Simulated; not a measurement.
# H₂O+ (doublet): correlated methods under varied settings at a displaced geometry (v2)

Aim: run H₂O+ (doublet) at one geometry under a spread of methods and options, and see what each costs and gives.

Computed with an electronic-structure code, Gaussian basis. Level: the settings change from run to run.

10 further runs of the same task are left out: 2 that didn't finish, 8 set aside as unsound or not needed.

### Step 1. The system

The geometry is a PBE0/def2-TZVP stationary point (not a proven minimum) with its atoms shifted at random (size 0.100 Å).

3 atoms, charge 1, spin multiplicity 2.

Atoms are counted from 1 here; the program's logs count them from 0.

Bond lengths: O1–H2 1.013 Å, O1–H3 0.997 Å. Angles: H2–O1–H3 109.0°.

### Step 2. CCSD on ROHF/def2-SVP

File in.yaml:

```yaml
crystal:
  periodic: [false, false, false]
  atoms:
    - {symbol: O, position_ang: [0.014162, -0.063730, -0.000840]}
    - {symbol: H, position_ang: [-0.150712, 0.522015, -0.810386]}
    - {symbol: H, position_ang: [-0.074091, 0.489591, 0.823714]}
basis:
  gaussian: {orbitals: def2-SVP}
total_charge: 1
magnetization: {spin_polarized: false, initial_magnetization: 1}
correlation: {method: ccsd, electrons: outside_noble_gas}
output: {forces: true}
```

Started as:

```
> dft run in.yaml --threads 1 --pin off --events-out ev --progress --plain --max-ram 2393MiB
```

What it wrote, shortened:

```text
Functional definition: HF
  name "HF"
  cite "Fock, Z. Phys. 61, 126 (1930) doi:10.1007/BF01340294"
  parent pbe
[...]
232 factors; integrals over basis functions are off by at most 1.6e-3 eV
[...]
mean field -2056.07671680 eV, -75.5594256835 hartree, gradient 9.1e-7 eV, S^2 0.750000; 1 other end points of the search recorded, 0 dependent functions left out
determinant -2056.07671680 eV, -75.5594256835 hartree, with singles and doubles -2060.80611822 eV, -75.7332279800 hartree
determinant -2054.14385612 eV, -75.4883943638 hartree, with singles and doubles -2058.81717293 eV, -75.6601355888 hartree
1 core orbitals not correlated: weight in the atoms' cores, before any rotation towards them, 1.000 or more for the frozen orbitals, at most 0.000 for the correlated occupied ones
reference -2056.07671680 eV, -75.5594256835 hartree; 4, 3 occupied and 19, 20 virtual orbitals, 232 factors
second order -4.19536940 eV of doubles, -0.08419215 eV of singles
cycle   1  -4.72472211 eV  change   -2.0e-1 eV  update   1.6e-2
[...]
cycle  10  -4.73986514 eV  change   -6.6e-9 eV  update   4.0e-7
[...]
Total energy: -2060.81658194 eV, -75.7336125146 hartree
Atom 0 at     0.014162    -0.063730    -0.000840 Å, force    -0.015929    -0.031496    -0.540300 eV/Å
Atom 1 at    -0.150712     0.522015    -0.810386 Å, force     0.049975    -0.172456     0.272088 eV/Å
Atom 2 at    -0.074091     0.489591     0.823714 Å, force    -0.034047     0.203952     0.268212 eV/Å
Dipole moment:    -0.102170     0.459460     0.004481 e Å
```

It took 0.54 s on 1 thread of Arm Neoverse V1, shared host.

From the report: correlation -4.7399 eV; T1 0.013; largest double amplitude 0.04.

### Step 3. MP2 on UHF/6-31G*

File in.yaml:

```yaml
crystal:
  periodic: [false, false, false]
  atoms:
    - {symbol: O, position_ang: [0.014162, -0.063730, -0.000840]}
    - {symbol: H, position_ang: [-0.150712, 0.522015, -0.810386]}
    - {symbol: H, position_ang: [-0.074091, 0.489591, 0.823714]}
basis:
  gaussian: {orbitals: "6-31G*"}
total_charge: 1
magnetization: {spin_polarized: true, initial_magnetization: 1}
correlation: {method: mp2, electrons: valence}
```

Launched as before.

What it wrote:

```text
Functional definition: HF
  name "HF"
  cite "Fock, Z. Phys. 61, 126 (1930) doi:10.1007/BF01340294"
  parent pbe
  exchange = exact_x
  correlation = 0
189 factors; integrals over basis functions are off by at most 6.0e-4 eV
mean field evaluation 1: about -2055.4594 eV, gradient 2.4e1 eV
mean field evaluation 2: about -2055.4592 eV, gradient 2.4e1 eV
mean field evaluation 4: about -2057.5695 eV, gradient 1.1e0 eV
mean field evaluation 8: about -2057.5779 eV, gradient 1.1e-3 eV
mean field -2057.57794114 eV, -75.6145946605 hartree, gradient 2.4e-6 eV, S^2 0.757651; 0 other end points of the search recorded, 0 dependent functions left out
1 core orbitals not correlated: weight in the atoms' cores, before any rotation towards them, 1.000 or more for the frozen orbitals, at most 0.000 for the correlated occupied ones
reference -2057.57794114 eV, -75.6145946605 hartree; 4, 3 occupied and 14, 15 virtual orbitals, 189 factors
second order -3.80814460 eV of doubles, -0.00000000 eV of singles
Total energy: -2061.38608574 eV, -75.7545413931 hartree
```

It took 0.07 s on 1 thread of Arm Neoverse V1, shared host.

From the report: ⟨S²⟩ of the determinant 0.758 (pure doublet: 0.75).

### Step 4. CASCI(1,7)/6-31G

File in.yaml:

```yaml
crystal:
  periodic: [false, false, false]
  atoms:
    - {symbol: O, position_ang: [0.014162, -0.063730, -0.000840]}
    - {symbol: H, position_ang: [-0.150712, 0.522015, -0.810386]}
    - {symbol: H, position_ang: [-0.074091, 0.489591, 0.823714]}
basis:
  gaussian: {orbitals: 6-31G, fitting: {mean_field: def2-universal-jkfit}}
total_charge: 1
magnetization: {spin_polarized: false, initial_magnetization: 1}
correlation: {active_space: {window: {electrons: 1, orbitals: 7}, fixed_orbitals: true}}
scf: {lower_state_search: full}
```

Launched as before.

What it wrote:

```text
Functional definition: HF
  name "HF"
  cite "Fock, Z. Phys. 61, 126 (1930) doi:10.1007/BF01340294"
  parent pbe
  exchange = exact_x
  correlation = 0
113 factors; integrals over basis functions are off by at most 2.9e-2 eV
mean field evaluation 1: about -2054.7054 eV, gradient 3.2e1 eV
mean field evaluation 2: about -2056.3105 eV, gradient 1.4e1 eV
mean field evaluation 4: about -2056.7211 eV, gradient 1.3e-1 eV
mean field evaluation 8: about -2018.1568 eV, gradient 5.0e1 eV
mean field evaluation 16: about -2056.7212 eV, gradient 1.2e-5 eV
mean field evaluation 32: about -2056.7212 eV, gradient 4.1e-7 eV
mean field -2056.72122164 eV, -75.5831107997 hartree, gradient 2.6e-6 eV, S^2 0.750000; 3 other end points of the search recorded, 0 dependent functions left out
reference -2056.72122164 eV, -75.5831107997 hartree; 5, 4 occupied and 8, 9 virtual orbitals, 113 factors
state -2056.72122164 eV, -75.5831107997 hartree
Total energy: -2056.72122164 eV, -75.5831107997 hartree
```

It took 0.09 s on 1 thread of Arm Neoverse V1, shared host.

From the report: 2 determinants; active occupations 1.00, 0.00, 0.00, 0.00, 0.00, 0.00, 0.00. With so small a space the active step adds no correlation: the energy is the mean field's.

### Step 5. CISD/6-31++G**

File in.yaml:

```yaml
crystal:
  periodic: [false, false, false]
  atoms:
    - {symbol: O, position_ang: [0.014162, -0.063730, -0.000840]}
    - {symbol: H, position_ang: [-0.150712, 0.522015, -0.810386]}
    - {symbol: H, position_ang: [-0.074091, 0.489591, 0.823714]}
basis:
  gaussian: {orbitals: "6-31++G**", fitting: {mean_field: def2-universal-jkfit}}
total_charge: 1
magnetization: {spin_polarized: false, initial_magnetization: 1}
correlation: {active_space: {ras: {orbitals: [3, 1, 26], electrons: 7, max_holes: 2, max_particles: 2}, fixed_orbitals: true}}
accuracy: high
output: {forces: true}
```

Same command.

What it wrote, shortened:

```text
Functional definition: HF
  name "HF"
  cite "Fock, Z. Phys. 61, 126 (1930) doi:10.1007/BF01340294"
  parent pbe
[...]
113 factors; integrals over basis functions are off by at most 1.5e-1 eV
[...]
mean field -2057.80712672 eV, -75.6230170752 hartree, gradient 5.6e-9 eV, S^2 0.750000; 0 other end points of the search recorded, 0 dependent functions left out
reference -2057.80712672 eV, -75.6230170752 hartree; 5, 4 occupied and 26, 27 virtual orbitals, 113 factors
state -2062.27595841 eV, -75.7872436109 hartree
[...]
Total energy: -2062.27595841 eV, -75.7872436109 hartree
Atom 0 at     0.014162    -0.063730    -0.000840 Å, force    -0.095821     0.330310    -0.523535 eV/Å
Atom 1 at    -0.150712     0.522015    -0.810386 Å, force     0.093353    -0.351024     0.356748 eV/Å
Atom 2 at    -0.074091     0.489591     0.823714 Å, force     0.002468     0.020714     0.166787 eV/Å
Dipole moment:    -0.103969     0.467636     0.005000 e Å
```

It took 0.63 s on 1 thread of Arm Neoverse V1, shared host.

From the report: 9,646 determinants.

### Step 6. CCSD on UHF/cc-pVTZ

File in.yaml:

```yaml
crystal:
  periodic: [false, false, false]
  atoms:
    - {symbol: O, position_ang: [0.014162, -0.063730, -0.000840]}
    - {symbol: H, position_ang: [-0.150712, 0.522015, -0.810386]}
    - {symbol: H, position_ang: [-0.074091, 0.489591, 0.823714]}
basis:
  gaussian: {orbitals: cc-pVTZ}
total_charge: 1
magnetization: {spin_polarized: true, initial_magnetization: 1}
correlation: {method: ccsd, electrons: outside_noble_gas}
```

Launched as before.

What it wrote, shortened:

```text
Functional definition: HF
  name "HF"
  cite "Fock, Z. Phys. 61, 126 (1930) doi:10.1007/BF01340294"
  parent pbe
[...]
340 factors; integrals over basis functions are off by at most 6.3e-4 eV
[...]
mean field -2058.74440290 eV, -75.6574613397 hartree, gradient 3.6e-6 eV, S^2 0.757862; 1 other end points of the search recorded, 0 dependent functions left out
determinant -2058.74440290 eV, -75.6574613397 hartree, with singles and doubles -2064.61586463 eV, -75.8732335781 hartree
determinant -2056.72416423 eV, -75.5832189376 hartree, with singles and doubles -2062.59853572 eV, -75.7990981081 hartree
1 core orbitals not correlated: weight in the atoms' cores, before any rotation towards them, 1.000 or more for the frozen orbitals, at most 0.000 for the correlated occupied ones
reference -2058.74440290 eV, -75.6574613397 hartree; 4, 3 occupied and 53, 54 virtual orbitals, 340 factors
second order -5.41371556 eV of doubles, -0.00000000 eV of singles
cycle   1  -5.82134107 eV  change   -5.9e-1 eV  update   1.2e-2
[...]
cycle   8  -5.83583505 eV  change   -3.8e-6 eV  update   3.7e-6
Total energy: -2064.58023796 eV, -75.8719243223 hartree
```

Wall time 1 s (1 thread of Arm Neoverse V1, shared host).

From the report: ⟨S²⟩ of the determinant 0.758 (pure doublet: 0.75); correlation -5.8358 eV; T1 0.007; largest double amplitude 0.03.

### Step 7. CCSD on ROHF/6-31++G**

File in.yaml:

```yaml
crystal:
  periodic: [false, false, false]
  atoms:
    - {symbol: O, position_ang: [0.014162, -0.063730, -0.000840]}
    - {symbol: H, position_ang: [-0.150712, 0.522015, -0.810386]}
    - {symbol: H, position_ang: [-0.074091, 0.489591, 0.823714]}
basis:
  gaussian: {orbitals: "6-31++G**"}
total_charge: 1
magnetization: {spin_polarized: false, initial_magnetization: 1}
hamiltonian: {pseudopotentials: {relativity: scalar}}
correlation: {method: ccsd, electrons: all}
```

Same command.

What it wrote, shortened:

```text
Functional definition: HF
  name "HF"
  cite "Fock, Z. Phys. 61, 126 (1930) doi:10.1007/BF01340294"
  parent pbe
[...]
281 factors; integrals over basis functions are off by at most 1.2e-3 eV
[...]
mean field -2059.13026796 eV, -75.6716416191 hartree, gradient 2.8e-6 eV, S^2 0.750000; 1 other end points of the search recorded, 0 dependent functions left out
determinant -2059.13026796 eV, -75.6716416191 hartree, with singles and doubles -2063.78972252 eV, -75.8428734159 hartree
determinant -2057.13797472 eV, -75.5984261929 hartree, with singles and doubles -2061.72253433 eV, -75.7669056507 hartree
reference -2059.13026796 eV, -75.6716416191 hartree; 5, 4 occupied and 26, 27 virtual orbitals, 281 factors
second order -4.13564566 eV of doubles, -0.08076303 eV of singles
cycle   1  -4.65409880 eV  change   -1.8e-1 eV  update   1.2e-2
[...]
cycle   8  -4.66535361 eV  change   -3.5e-6 eV  update   5.6e-6
Total energy: -2063.79562158 eV, -75.8430902021 hartree
Relativity: scalar
```

It took 0.45 s on 1 thread of Arm Neoverse V1, shared host.

From the report: correlation -4.6654 eV; T1 0.013; largest double amplitude 0.03.

### Step 8. CASSCF(5,7)/def2-SVP

File in.yaml:

```yaml
crystal:
  periodic: [false, false, false]
  atoms:
    - {symbol: O, position_ang: [0.014162, -0.063730, -0.000840]}
    - {symbol: H, position_ang: [-0.150712, 0.522015, -0.810386]}
    - {symbol: H, position_ang: [-0.074091, 0.489591, 0.823714]}
basis:
  gaussian: {orbitals: def2-SVP}
total_charge: 1
magnetization: {spin_polarized: false, initial_magnetization: 1}
correlation: {active_space: {window: {electrons: 5, orbitals: 7}}}
output: {forces: true}
```

Same command.

What it wrote, shortened:

```text
Functional definition: HF
  name "HF"
  cite "Fock, Z. Phys. 61, 126 (1930) doi:10.1007/BF01340294"
  parent pbe
[...]
232 factors; integrals over basis functions are off by at most 1.6e-3 eV
[...]
mean field -2056.07671680 eV, -75.5594256835 hartree, gradient 9.1e-7 eV, S^2 0.750000; 0 other end points of the search recorded, 0 dependent functions left out
reference -2056.07671680 eV, -75.5594256835 hartree; 5, 4 occupied and 19, 20 virtual orbitals, 232 factors
state -2058.04369443 eV, -75.6317107780 hartree
[...]
Total energy: -2058.04369443 eV, -75.6317107780 hartree
Atom 0 at     0.014162    -0.063730    -0.000840 Å, force     0.030556    -0.240705    -0.543206 eV/Å
Atom 1 at    -0.150712     0.522015    -0.810386 Å, force     0.018718    -0.064508     0.102352 eV/Å
Atom 2 at    -0.074091     0.489591     0.823714 Å, force    -0.049274     0.305212     0.440853 eV/Å
Dipole moment:    -0.100657     0.452638     0.004309 e Å
```

Wall time 2.5 s (1 thread of Arm Neoverse V1, shared host).

From the report: 735 determinants; active occupations 1.98, 1.97, 1.00, 0.02, 0.02, 0.00, 0.00.

### Step 9. CCSD on ROHF/6-31++G**

in.yaml, as its differences from that of step 8:

```diff
@@ -7,6 +7,7 @@
 basis:
-  gaussian: {orbitals: def2-SVP}
+  gaussian: {orbitals: "6-31++G**"}
 total_charge: 1
 magnetization: {spin_polarized: false, initial_magnetization: 1}
-correlation: {active_space: {window: {electrons: 5, orbitals: 7}}}
+correlation: {method: ccsd, electrons: outside_noble_gas}
+scf: {omitted_lower_state_checks: [cluster_reference]}
 output: {forces: true}
```

Same command.

What it wrote, shortened:

```text
Functional definition: HF
  name "HF"
  cite "Fock, Z. Phys. 61, 126 (1930) doi:10.1007/BF01340294"
  parent pbe
[...]
281 factors; integrals over basis functions are off by at most 1.2e-3 eV
[...]
mean field -2057.80772262 eV, -75.6230389739 hartree, gradient 2.8e-6 eV, S^2 0.750000; 0 other end points of the search recorded, 0 dependent functions left out
1 core orbitals not correlated: weight in the atoms' cores, before any rotation towards them, 1.000 or more for the frozen orbitals, at most 0.000 for the correlated occupied ones
reference -2057.80772262 eV, -75.6230389739 hartree; 4, 3 occupied and 26, 27 virtual orbitals, 281 factors
second order -4.06353018 eV of doubles, -0.08001406 eV of singles
cycle   1  -4.46397330 eV  change   -3.2e-1 eV  update   3.6e-2
[...]
cycle  12  -4.59866706 eV  change    3.8e-7 eV  update   3.0e-7
[...]
Total energy: -2062.40638968 eV, -75.7920368713 hartree
Atom 0 at     0.014162    -0.063730    -0.000840 Å, force    -0.065615     0.194004    -0.527306 eV/Å
Atom 1 at    -0.150712     0.522015    -0.810386 Å, force     0.074641    -0.281968     0.278416 eV/Å
Atom 2 at    -0.074091     0.489591     0.823714 Å, force    -0.009027     0.087963     0.248890 eV/Å
Dipole moment:    -0.103584     0.465919     0.005063 e Å
Checks for a lower state left out: cluster_reference
```

It took 0.72 s on 1 thread of Arm Neoverse V1, shared host.

From the report: correlation -4.5987 eV; T1 0.014; largest double amplitude 0.03.

### Step 10. NEVPT2(3,5)/6-31G

File in.yaml:

```yaml
crystal:
  periodic: [false, false, false]
  atoms:
    - {symbol: O, position_ang: [0.014162, -0.063730, -0.000840]}
    - {symbol: H, position_ang: [-0.150712, 0.522015, -0.810386]}
    - {symbol: H, position_ang: [-0.074091, 0.489591, 0.823714]}
basis:
  gaussian: {orbitals: 6-31G}
total_charge: 1
magnetization: {spin_polarized: false, initial_magnetization: 1}
correlation: {method: sc_nevpt2, electrons: outside_noble_gas, active_space: {window: {electrons: 3, orbitals: 5}}}
accuracy: high
output: {forces: true}
```

The command is unchanged.

What it wrote, shortened:

```text
Functional definition: HF
  name "HF"
  cite "Fock, Z. Phys. 61, 126 (1930) doi:10.1007/BF01340294"
  parent pbe
[...]
226 factors; integrals over basis functions are off by at most 2.9e-9 eV
[...]
mean field -2056.72141330 eV, -75.5831178430 hartree, gradient 2.0e-8 eV, S^2 0.750000; 0 other end points of the search recorded, 0 dependent functions left out
reference -2056.72141330 eV, -75.5831178430 hartree; 5, 4 occupied and 8, 9 virtual orbitals, 226 factors
state -2057.60457868 eV, -75.6155735719 hartree
state -2057.60457868 eV, -75.6155735719 hartree; corrected -2059.38915441 eV, -75.6811555205 hartree
[...]
Total energy: -2059.38915441 eV, -75.6811555205 hartree
Atom 0 at     0.014162    -0.063730    -0.000840 Å, force    -0.096677     0.359820    -0.388885 eV/Å
Atom 1 at    -0.150712     0.522015    -0.810386 Å, force     0.051056    -0.305316    -0.399438 eV/Å
Atom 2 at    -0.074091     0.489591     0.823714 Å, force     0.045621    -0.054504     0.788322 eV/Å
Dipole moment:    -0.121564     0.549372     0.019462 e Å
```

It took 0.3 s on 1 thread of Arm Neoverse V1, shared host.

From the report: 26 determinants; active occupations 1.98, 1.00, 0.02, 0.00, 0.00.

### Step 11. The runs in one table

Where basis and cores are those of an earlier UCCSDT(Q)/cc-pVTZ run (-2064.7287 eV), and the state is the same kind, the miss against it is given.

```csv
level,correlated,functions,energy (eV),from UCCSDT(Q) (meV),time
CCSD on ROHF/def2-SVP,outside noble gas,24,-2060.8166,,0.54 s
MP2 on UHF/6-31G*,valence,19,-2061.3861,,0.07 s
"CASCI(1,7)/6-31G",,13,-2056.7212,,0.09 s
CISD/6-31++G**,outside noble gas,31,-2062.2760,,0.63 s
CCSD on UHF/cc-pVTZ,outside noble gas,58,-2064.5802,148.5,1 s
CCSD on ROHF/6-31++G** (relativity set),all,31,-2063.7956,,0.45 s
"CASSCF(5,7)/def2-SVP",,24,-2058.0437,,2.5 s
CCSD on ROHF/6-31++G**,outside noble gas,31,-2062.4064,,0.72 s
"NEVPT2(3,5)/6-31G",outside noble gas,13,-2059.3892,,0.3 s
```

### Step 12. Outcome

| quantity | value |
| --- | --- |
| runs | 9 |
| quickest | MP2 on UHF/6-31G*, 0.07 s |
| slowest | CASSCF(5,7)/def2-SVP, 2.5 s |

What this shows: Total energies in different bases, with other cores or another treatment of relativity can't be set against each other. CASSCF(5,7)/def2-SVP took 35 times as long as MP2 on UHF/6-31G*; the jobs differ in more than the method.
